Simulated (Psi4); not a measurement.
# wB97X/6-311+G(d,p) run of SF4 (sulfur tetrafluoride)

What is the energy change on altering one bond length of SF4 (sulfur tetrafluoride) at wB97X/6-311+G**? 

Program for the calculation: Psi4 1.11.

1 further run of the same task is left out (set aside as unsound or not needed).

**Measured values to compare with.**

NIST CCCBDB quotes, for the gas: dipole moment 0.63 D.

The results are compared with them further down.

### Step 1. The structure to begin with

SF4 has 5 atoms, charge 0, and is taken as a singlet. As SMILES, `FS(F)(F)F`. Geometry: relaxed at PBE0-D4/def2-TZVP.

Bond lengths: F1–S2 1.553 Å, S2–F3 1.649 Å, S2–F4 1.649 Å, S2–F5 1.553 Å. Angles: F1–S2–F3 87.6°, F1–S2–F4 87.6°, F1–S2–F5 101.3°, F3–S2–F4 172.5°, F3–S2–F5 87.6°, F4–S2–F5 87.6°.

### Step 2. Energy and forces at wB97X/6-311+G(d,p)

Input file input.dat:

```
memory 1600 mb

molecule molecule1 {
  F
  S 1 R2
  F 2 R3 1 A3
  F 2 R4 1 A4 3 D4
  F 2 R5 1 A5 4 D5

  R2 = 1.553097
  R3 = 1.648978
  A3 = 87.63915
  R4 = 1.649013
  A4 = 87.63669
  D4 = -174.22869
  R5 = 1.55309
  A5 = 101.28129
  D5 = 87.1125
  symmetry c1
  no_reorient
  no_com
}

set globals {
  basis                6-311+G**
  reference            rks
  puream               true
  e_convergence        1e-09
  d_convergence        1e-08
  scf_type             pk
  dft_radial_points    99
  dft_spherical_points 590
}

e, wfn = gradient('wb97x', return_wfn=True)
oeprop(wfn, 'MAYER_INDICES', 'LOWDIN_CHARGES', 'QUADRUPOLE')
```

Launch:

```sh
$ psi4 -n 1 input.dat output.dat
```

output.dat:

```text
[...]
  Running in c1 symmetry.
[...]
  Nuclear repulsion =  298.719021798972108
[...]
  Multiplicity = 1
[...]
  Nalpha       = 26
  Nbeta        = 26
[...]
    Number of basis functions: 118
[...]
   @RKS iter   1:  -797.30731997410010    1.92278e-01   6.68893e-03 DIIS/ADIIS
[...]
   @RKS iter  12:  -797.50690544712302   -2.27374e-12   7.50065e-09 DIIS
[...]
    Orbital Energies [Eh]
    ---------------------
    Doubly Occupied:
       1A    -89.155321     2A    -24.839610     3A    -24.839605
       4A    -24.762398     5A    -24.762375     6A     -8.324335
       7A     -6.287004     8A     -6.285861     9A     -6.277464
      10A     -1.508638    11A     -1.433849    12A     -1.359662
      13A     -1.341304    14A     -0.941945    15A     -0.769483
      16A     -0.752326    17A     -0.739013    18A     -0.665870
      19A     -0.638708    20A     -0.626810    21A     -0.619963
      22A     -0.569491    23A     -0.561903    24A     -0.548348
      25A     -0.540385    26A     -0.465198
[...]
  @RKS Final Energy:  -797.50690544712302
   => Energetics <=
    Nuclear Repulsion Energy =            298.7190217989721077
    One-Electron Energy =               -1699.2664429773808479
    Two-Electron Energy =                 653.2156003212360247
    DFT Exchange-Correlation Energy =     -50.1750845899502593
    Empirical Dispersion Energy =           0.0000000000000000
    VV10 Nonlocal Energy =                  0.0000000000000000
    Total Energy =                       -797.5069054471230174
[...]
  -Total Gradient:
     Atom            X                  Y                   Z
    ------   -----------------  -----------------  -----------------
       1       -0.000577903374    -0.000023318652     0.021154541862
       2       -0.021682597162    -0.001112994429    -0.017810871918
       3       -0.000071651196     0.018010634396     0.000690632808
       4        0.001732175803    -0.017919465893     0.000687071334
       5        0.020615958644     0.001046077688    -0.004708365871
[...]
 Multipole Moments:
 ------------------------------------------------------------------------------------
     Multipole            Electronic (a.u.)      Nuclear  (a.u.)        Total (a.u.)
 ------------------------------------------------------------------------------------
 L = 1.  Multiply by 2.5417464519 to convert [e a0] to [Debye]
 Dipole X            :         -0.1924974            0.4790621            0.2865648
 Dipole Y            :         -0.0098336            0.0241249            0.0142913
 Dipole Z            :         -0.1581201            0.3933970            0.2352769
 Magnitude           :                                                    0.3710510
 L = 2.  Multiply by 1.3450342976 to convert [e a0^2] to [Debye ang]
 Quadrupole XX       :        -83.0520896           59.4267388          -23.6253508
 Quadrupole XY       :          6.0513381           -5.7794967            0.2718414
[...]
```

Wall time 49 s (1 thread of AMD EPYC 7R43 (Zen 3), shared host); peak memory 0.86 GiB.

### Step 3. The distorted shape

Input file run.py:

```python
import psi4

psi4.set_memory(1600000000)
psi4.set_num_threads(1)
psi4.set_output_file('psi4.out', False)

m = psi4.geometry("""
0 1
F
S 1 1.553097
F 2 1.648978 1 87.63915
F 2 1.649013 1 87.63669 3 -174.22869
F 2 1.7861 1 101.2813 4 87.11249
symmetry c1
""")

psi4.set_options({
    'basis': '6-311+G**',
    'puream': True,
    'e_convergence': 1e-09,
    'd_convergence': 1e-08,
    'scf_type': 'pk',
    'dft_radial_points': 99,
    'dft_spherical_points': 590,
})

e_tot, wfn = psi4.gradient("WB97X", return_wfn=True)
psi4.oeprop(wfn, "WIBERG_LOWDIN_INDICES", "QUADRUPOLE", "MAYER_INDICES")
print('gradient / Eh bohr^-1')
print(e_tot.np.round(6))
print(f'energy = {wfn.energy():.10f} Eh')
```

Launch:

```sh
$ python run.py
```

psi4.out (excerpt; [...] marks lines left out):

```text
[...]
  Running in c1 symmetry.
[...]
  Nuclear repulsion =  288.410437047574021
[...]
  Multiplicity = 1
[...]
  Nalpha       = 26
  Nbeta        = 26
[...]
    Number of basis functions: 118
[...]
   @RKS iter   1:  -797.27348836900114   -9.07867e-02   6.82175e-03 DIIS/ADIIS
[...]
   @RKS iter  13:  -797.49249602547866   -6.25278e-12   3.77846e-09 DIIS
[...]
  @RKS Final Energy:  -797.49249602547866
   => Energetics <=
    Nuclear Repulsion Energy =            288.4104370475740211
    One-Electron Energy =               -1678.8610341313540175
    Two-Electron Energy =                 643.0452996638695140
    DFT Exchange-Correlation Energy =     -50.0871986055681830
    Empirical Dispersion Energy =           0.0000000000000000
    VV10 Nonlocal Energy =                  0.0000000000000000
    Total Energy =                       -797.4924960254786583
[...]
  -Total Gradient:
     Atom            X                  Y                   Z
    ------   -----------------  -----------------  -----------------
       1        0.000958914913     0.000054013387     0.015549108977
       2        0.051342695018     0.002566464000    -0.028936809419
       3        0.005877303954     0.007847005684    -0.000374936002
       4        0.006630315626    -0.007207717579    -0.000379312159
       5       -0.064757037458    -0.003257174585     0.014277773758
[...]
 Multipole Moments:
 ------------------------------------------------------------------------------------
     Multipole            Electronic (a.u.)      Nuclear  (a.u.)        Total (a.u.)
 ------------------------------------------------------------------------------------
 L = 1.  Multiply by 2.5417464519 to convert [e a0] to [Debye]
 Dipole X            :          0.1623732            0.5438764            0.7062495
 Dipole Y            :          0.0080519            0.0273898            0.0354418
 Dipole Z            :         -0.2746571            0.3804514            0.1057943
 Magnitude           :                                                    0.7150083
 L = 2.  Multiply by 1.3450342976 to convert [e a0^2] to [Debye ang]
 Quadrupole XX       :       -103.2924294           78.8442474          -24.4481820
 Quadrupole XY       :          5.0073286           -4.8013290            0.2059996
[...]
```

Standard output:

```text
gradient / Eh bohr^-1
[[ 9.5900e-04  5.4000e-05  1.5549e-02]
 [ 5.1343e-02  2.5660e-03 -2.8937e-02]
 [ 5.8770e-03  7.8470e-03 -3.7500e-04]
 [ 6.6300e-03 -7.2080e-03 -3.7900e-04]
 [-6.4757e-02 -3.2570e-03  1.4278e-02]]
energy = -797.4924960255 Eh
```

Run time: 55 s. Hardware: 1 thread of AMD EPYC 7R43 (Zen 3), shared host; peak memory 0.85 GiB.

### Step 4. What came out

At wB97X/6-311+G**:

| quantity | value |
| --- | --- |
| first shape: total energy | -797.50691 Eh |
| first shape: dipole moment | 0.94 D |
| first shape: HOMO energy | -12.66 eV |
| first shape: LUMO energy | -0.12 eV |
| first shape: HOMO–LUMO gap | 12.53 eV |
| first shape: largest force on an atom | 1.444 eV/Å |
| distorted shape: total energy | -797.49250 Eh |
| distorted shape: dipole moment | 1.82 D |
| distorted shape: HOMO energy | -13.03 eV |
| distorted shape: LUMO energy | -1.58 eV |
| distorted shape: HOMO–LUMO gap | 11.45 eV |
| distorted shape: largest force on an atom | 3.414 eV/Å |
| energy change with the S2–F5 bond stretched from 1.553 to 1.786 Å | 0.392 eV |

With the S2–F5 bond stretched from 1.553 to 1.786 Å the energy rises by 0.39 eV (37.8 kJ/mol). The first shape isn't relaxed at this level, so the change isn't measured from a minimum. The largest force (first shape) is 1.44 eV/Å: the shape isn't a stationary point for this species at this level. The measured dipole moment is 0.63 D (NIST CCCBDB); the computed value is 0.31 D (50 %) too high.
